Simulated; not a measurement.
Rock-salt AgBr, treated with r²SCAN (plane waves, PAW).

Settings: plane-wave cutoff 560 eV, 10×10×10 k mesh, Fermi–Dirac smearing 0.01 eV, no spin polarisation, scalar-relativistic PAW data made under PBE.

Pressure at four volumes; x = ln(V/24.197 Å³). One pressure is withheld.

| V (Å³/atom) | x | P (GPa) |
|---|---|---|
| 22.745 | -0.0619 | ? |
| 23.229 | -0.0408 | 2.06 |
| 24.197 | 0.0000 | 0.00 |
| 25.649 | 0.0583 | -2.27 |

Q: Pass a parabola P(x) through the three rows shown, estimate the bulk modulus and its pressure derivative near zero pressure, and predict the withheld pressure.

A: Slopes between the rows: (0.00 − (2.06))/(0.0000 − (-0.0408)) = -50.49 and (-2.27 − (0.00))/(0.0583 − (0.0000)) = -38.94 GPa. Their difference over the span 0.0991 is c = 11.55/0.0991 = 116.5 GPa, so P(x) = 2.06 + (-50.49)(x − (-0.0408)) + 116.5 (x − (-0.0408))(x − (0.0000)). At the middle row B = −dP/dx = −[-50.49 + 116.5 × 0.0408] = 45.7 GPa, and B′ = dB/dP = 2c/B = 5.1. At x = -0.0619 the parabola gives 3.28 GPa; the run gives 3.30 GPa. The Birch–Murnaghan fit to the energies at all volumes has B0 = 45.4 GPa and B′ = 5.2.

Measured, for comparison: bulk modulus 43.8 GPa (195 K, not corrected to a static lattice; as tabulated in Jochym and Parlinski (2001), arXiv:1301.6254). Computed (rounded) less measured: bulk modulus +4 %. A static lattice is as a rule a little smaller and stiffer than an uncorrected measurement, which can account for part of this.

The program is a code for electronic structure.
